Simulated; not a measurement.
**BSiH (singlet): trial inputs and their diagnosis at scale of all distances = 1.308**

2 inputs are run for BSiH (singlet) as typed; the log has to tell whether the result can be used and what must change.

Program: an electronic-structure code, Gaussian basis. Level of theory: the settings change from run to run. These are calculated values, not measurements.

21 further runs of the same task are left out: 1 for a mislabelled method, 1 for a known fault of the program, 18 that didn't finish, 1 set aside as unsound or not needed.

### Step 1. The system

The geometry derives from a PBE0/def2-TZVP stationary point (not a proven minimum). All distances are scaled together.

3 atoms, charge 0, spin multiplicity 1.

Atoms are counted from 1 here; the program's logs count them from 0.

No contacts short enough for the rule that draws bonds.

### Step 2. Attempt 1

in.yaml reads:

```yaml
crystal:
  periodic: [false, false, false]
  atoms:
    - {symbol: Si, position_ang: [0.000000, 0.000000, 0.227893]}
    - {symbol: B, position_ang: [0.000000, 0.000000, -2.438538]}
    - {symbol: H, position_ang: [0.000000, 0.000000, 2.210645]}
basis:
  gaussian: {orbitals: cc-pVDZ}
correlation: {method: fic_mrcisd_q, electrons: outside_noble_gas, active_space: {window: {electrons: 4, orbitals: 2}, states: [{multiplicity: 1, weights: [1, 1]}], root: 0}}
```

Started as:

```bash
$ dft run in.yaml --threads 1 --pin off --events-out ev --progress --plain --max-ram 2393MiB
```

Output:

```text
Functional definition: HF
  name "HF"
  cite "Fock, Z. Phys. 61, 126 (1930) doi:10.1007/BF01340294"
  parent pbe
  exchange = exact_x
  correlation = 0
662 factors; integrals over basis functions are off by at most 1.7e-7 eV
mean field evaluation 1: about -8539.6040 eV, gradient 1.1e1 eV
mean field evaluation 2: about -8539.6046 eV, gradient 1.1e1 eV
mean field evaluation 4: about -8540.7338 eV, gradient 1.5e0 eV
mean field evaluation 8: about -8540.7633 eV, gradient 7.4e-3 eV
mean field evaluation 16: about -8532.5809 eV, gradient 1.1e1 eV
mean field evaluation 32: about -8533.3092 eV, gradient 2.2e-2 eV
mean field evaluation 64: about -8540.7627 eV, gradient 1.1e-1 eV
mean field -8540.76333326 eV, -313.8672633601 hartree, gradient 5.1e-6 eV, S^2 0.000000; 5 other end points of the search recorded, 0 dependent functions left out; unrestricted orbitals would lower it
reference -8540.76333326 eV, -313.8672633601 hartree; 10, 10 occupied and 27, 27 virtual orbitals, 662 factors
Error: 2 states are sought, and the space of determinants holds 1 states of this symmetry and spin
```

It took 0.57 s on 1 thread of Arm Neoverse V1, shared host.

**Diagnosis.** The run stopped with an error. It says: «2 states are sought, and the space of determinants holds 1 states of this symmetry and spin». Cure: ask for fewer states or enlarge the space.

### Step 3. Attempt 2

in.yaml reads:

```yaml
crystal:
  periodic: [false, false, false]
  atoms:
    - {symbol: Si, position_ang: [0.000000, 0.000000, 0.227893]}
    - {symbol: B, position_ang: [0.000000, 0.000000, -2.438538]}
    - {symbol: H, position_ang: [0.000000, 0.000000, 2.210645]}
basis:
  gaussian: {orbitals: def2-SVPD}
correlation: {method: sc_nevpt2, electrons: outside_noble_gas, active_space: {window: {electrons: 2, orbitals: 2}, places: [1, 2]}}
accuracy: high
```

Launched as before.

Output:

```text
Error: invalid value for `correlation.active_space`: name one of window, places and ras
```

Run time: 0.03 s. Hardware: 1 thread of Arm Neoverse V1, shared host.

Diagnosis: The run was refused. The active space is defined twice. Cure: keep one definition.

### Step 4. Summary

```csv
attempt,level,ended,cause,time
1,"MRCISD+Q(4,2)/cc-pVDZ",stopped by an error,"2 states are sought, and the space of determinants holds 1 states of this symmetry and spin",0.57 s
2,"NEVPT2(2,2)/def2-SVPD",refused,the active space is defined twice,0.03 s
```

1 stopped by an error, 1 refused.
